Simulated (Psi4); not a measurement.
# CH2F2 (difluoromethane) at PBE0/aug-cc-pVDZ

What is the vertical electron affinity of CH2F2 (difluoromethane) at PBE0/aug-cc-pVDZ? 

Program for the calculation: Psi4 1.11.

**Experimental background.**

NIST CCCBDB quotes, for the gas: dipole moment 1.97 D.

The results are compared with them further down.

### Step 1. Starting point

CH2F2 has 5 atoms, charge 0, and is taken as a singlet. SMILES: `FCF`. The shape is that of a PBE0-D4/def2-TZVP optimisation.

Bond lengths: F1–C2 1.351 Å, C2–F3 1.351 Å, C2–H4 1.093 Å, C2–H5 1.094 Å. Angles: F1–C2–F3 108.6°, F1–C2–H4 108.8°, F1–C2–H5 108.8°, F3–C2–H4 108.8°, F3–C2–H5 108.8°, H4–C2–H5 113.0°.

### Step 2. A single-point energy at PBE0/aug-cc-pVDZ

job.py

```python
import psi4

psi4.set_memory(1600000000)
psi4.set_num_threads(1)
psi4.set_output_file('psi4.out', False)

geom = psi4.geometry("""
0 1
F
C 1 1.351443
F 2 1.351453 1 108.62521
H 2 1.093418 1 108.77661 3 118.2484
H 2 1.093533 4 113.03468 3 120.9194
symmetry c1
no_reorient
no_com
""")

options = {'basis': 'aug-cc-pVDZ', 'reference': 'rks', 'puream': True, 'e_convergence': 1e-09, 'd_convergence': 1e-08, 'scf_type': 'pk', 'dft_radial_points': 99, 'dft_spherical_points': 590}
psi4.set_options(options)

e_tot = psi4.energy("pbe0", molecule=geom)
print('E =', round(e_tot, 9))
for k, v in sorted(psi4.core.scalar_variables().items()):
    print(f'{k:45s} {v:18.10f}')
```

The run is started by

```sh
python job.py
```

psi4.out:

```text
[...]
  Running in c1 symmetry.
[...]
  Nuclear repulsion =   77.468209563384647
[...]
  Multiplicity = 1
[...]
  Nalpha       = 13
  Nbeta        = 13
[...]
    Number of basis functions: 87
[...]
   @RKS iter   1:  -238.72923167107447   -3.37872e-01   4.09756e-03 ADIIS/DIIS
[...]
   @RKS iter  10:  -238.78099189389323   -7.38964e-13   7.76319e-09 DIIS
[...]
    Orbital Energies [Eh]
    ---------------------
    Doubly Occupied:
       1A    -24.811016     2A    -24.811009     3A    -10.397532
       4A     -1.302931     5A     -1.244833     6A     -0.739218
       7A     -0.575349     8A     -0.573865     9A     -0.573513
      10A     -0.451962    11A     -0.438520    12A     -0.429934
      13A     -0.365205
[...]
  @RKS Final Energy:  -238.78099189389323
   => Energetics <=
    Nuclear Repulsion Energy =             77.4682095633846473
    One-Electron Energy =                -484.5680354031341039
    Two-Electron Energy =                 188.6671771827733721
    DFT Exchange-Correlation Energy =     -20.3483432369171666
    Empirical Dispersion Energy =           0.0000000000000000
    VV10 Nonlocal Energy =                  0.0000000000000000
    Total Energy =                       -238.7809918938932299
[...]
 Multipole Moments:
 ------------------------------------------------------------------------------------
     Multipole            Electronic (a.u.)      Nuclear  (a.u.)        Total (a.u.)
 ------------------------------------------------------------------------------------
 L = 1.  Multiply by 2.5417464519 to convert [e a0] to [Debye]
 Dipole X            :          0.0001729           -0.0001513            0.0000216
 Dipole Y            :         -1.5132188            2.1214717            0.6082528
 Dipole Z            :         -1.0869435            1.5237982            0.4368547
 Magnitude           :                                                    0.7488748
[...]
```

The script printed:

```text
E = -238.780991894
CURRENT ENERGY                                   -238.7809918939
CURRENT REFERENCE ENERGY                         -238.7809918939
DD SOLVATION ENERGY                                 0.0000000000
DFT FUNCTIONAL TOTAL ENERGY                      -238.7809918939
DFT TOTAL ENERGY                                 -238.7809918939
DFT VV10 ENERGY                                     0.0000000000
DFT XC ENERGY                                     -20.3483432369
GRID ELECTRONS ALPHA                               12.9999999693
GRID ELECTRONS BETA                                12.9999999693
GRID ELECTRONS TOTAL                               25.9999999386
NUCLEAR REPULSION ENERGY                           77.4682095634
ONE-ELECTRON ENERGY                              -484.5680354031
PCM POLARIZATION ENERGY                             0.0000000000
PE ENERGY                                           0.0000000000
SCF ITERATION ENERGY                             -238.7809918939
SCF ITERATIONS                                     10.0000000000
SCF TOTAL ENERGY                                 -238.7809918939
TWO-ELECTRON ENERGY                               188.6671771828
XC GRID RADIAL POINTS                              99.0000000000
XC GRID SPHERICAL POINTS                          590.0000000000
XC GRID TOTAL POINTS                           283544.0000000000
```

Wall time 18 s (1 thread of AMD EPYC 7R43 (Zen 3), shared host); peak memory 1 GiB.

### Step 3. The doublet anion at the same level

job.dat

```
memory 1600 mb

molecule m {
  -1 2
  F
  C 1 r2
  F 2 r3 1 a3
  H 2 r4 1 a4 3 d4
  H 2 r5 4 a5 3 d5

  r2 = 1.351443
  r3 = 1.351453
  a3 = 108.62521
  r4 = 1.093418
  a4 = 108.77661
  d4 = 118.2484
  r5 = 1.093533
  a5 = 113.03468
  d5 = 120.9194
  symmetry c1
}

set {
  basis                aug-cc-pVDZ
  reference            uks
  puream               true
  e_convergence        1e-09
  d_convergence        1e-08
  scf_type             pk
  dft_radial_points    99
  dft_spherical_points 590
  maxiter              100
}

energy_value, wavefunction = energy("pbe0", return_wfn=True)
oeprop(wavefunction, "LOWDIN_CHARGES", "MULLIKEN_CHARGES", "DIPOLE", title="PBE0")
```

The run is started by

```sh
psi4 -n 1 job.dat job.out
```

job.out:

```text
[...]
  Running in c1 symmetry.
[...]
  Nuclear repulsion =   77.468209563384647
[...]
  Multiplicity = 2
[...]
  Nalpha       = 14
  Nbeta        = 13
[...]
    Number of basis functions: 87
[...]
   @UKS iter   1:  -238.41953745190284   -2.81781e-02   7.26500e-03 DIIS/ADIIS
[...]
   @UKS iter  13:  -238.75902571283004   -2.07478e-12   2.71283e-09 DIIS
[...]
   @S^2 Observed:                7.500440290E-01
[...]
    Orbital Energies [Eh]
    ---------------------
    Alpha Occupied:
       1A    -24.673841     2A    -24.673834     3A    -10.248219
       4A     -1.165281     5A     -1.107679     6A     -0.596917
       7A     -0.436782     8A     -0.433119     9A     -0.432904
      10A     -0.315799    11A     -0.300086    12A     -0.293981
      13A     -0.222173    14A      0.056875
    Alpha Virtual:
      15A      0.097119    16A      0.135456    17A      0.137567
      18A      0.199178    19A      0.215054    20A      0.280094
      21A      0.280156    22A      0.285181    23A      0.292819
      24A      0.308156    25A      0.309062    26A      0.326178
[...]
  @UKS Final Energy:  -238.75902571283004
   => Energetics <=
    Nuclear Repulsion Energy =             77.4682095633846473
    One-Electron Energy =                -488.1676072719198487
    Two-Electron Energy =                 192.3578576858782867
    DFT Exchange-Correlation Energy =     -20.4174856901731054
    Empirical Dispersion Energy =           0.0000000000000000
    VV10 Nonlocal Energy =                  0.0000000000000000
    Total Energy =                       -238.7590257128300379
[...]
 Multipole Moments:
 ------------------------------------------------------------------------------------
     Multipole            Electronic (a.u.)      Nuclear  (a.u.)        Total (a.u.)
 ------------------------------------------------------------------------------------
 L = 1.  Multiply by 2.5417464519 to convert [e a0] to [Debye]
 Dipole X            :          0.0001454           -0.0001513           -0.0000059
 Dipole Y            :         -4.4476554            2.1214717           -2.3261837
 Dipole Z            :         -3.1946433            1.5237982           -1.6708451
 Magnitude           :                                                    2.8640625
[...]
  Mulliken Charges: (a.u.)
   Center  Symbol    Alpha    Beta     Spin     Total
       1     F     4.78429  4.69507  0.08922 -0.47936
       2     C     0.51899  2.38427 -1.86528  3.09674
       3     F     4.78430  4.69508  0.08922 -0.47938
       4     H     1.95639  0.61285  1.34354 -1.56924
       5     H     1.95603  0.61273  1.34330 -1.56875
   Total alpha = 14.00000, Total beta = 13.00000, Total charge = -1.00000
  Lowdin Charges: (a.u.)
   Center  Symbol    Alpha    Beta     Spin     Total
       1     F     4.47954  4.47475  0.00479  0.04571
[...]
```

Run time: 37 s. Hardware: 1 thread of AMD EPYC 7R43 (Zen 3), shared host; peak memory 1 GiB.

### Step 4. What came out

At PBE0/aug-cc-pVDZ:

| quantity | value |
| --- | --- |
| singlet CH2F2: total energy | -238.78099 Eh |
| singlet CH2F2: dipole moment | 1.90 D |
| singlet CH2F2: HOMO energy | -9.94 eV |
| singlet CH2F2: LUMO energy | 0.04 eV |
| singlet CH2F2: HOMO–LUMO gap | 9.98 eV |
| doublet anion: total energy | -238.75903 Eh |
| doublet anion: HOMO energy (highest over α and β) | 1.55 eV |
| doublet anion: LUMO energy (lowest over α and β) | 2.64 eV |
| doublet anion: ⟨S²⟩ | 0.750 |
| vertical electron affinity (to the doublet anion) | -0.598 eV |

The anion lies 0.60 eV (13.8 kcal/mol) above the neutral: the electron isn't bound at this level, and such a value depends on the basis. At PBE0/aug-cc-pVDZ: The measured dipole moment is 1.97 D (NIST CCCBDB); the computed value is 0.07 D (3 %) too low. Mulliken charges (doublet anion) run from -1.57 on H4 to +3.10 on C2; in a basis this large or diffuse they mean little. The HOMO (doublet anion) lies at positive energy, 1.55 eV; only total energies tell whether the electron is bound.
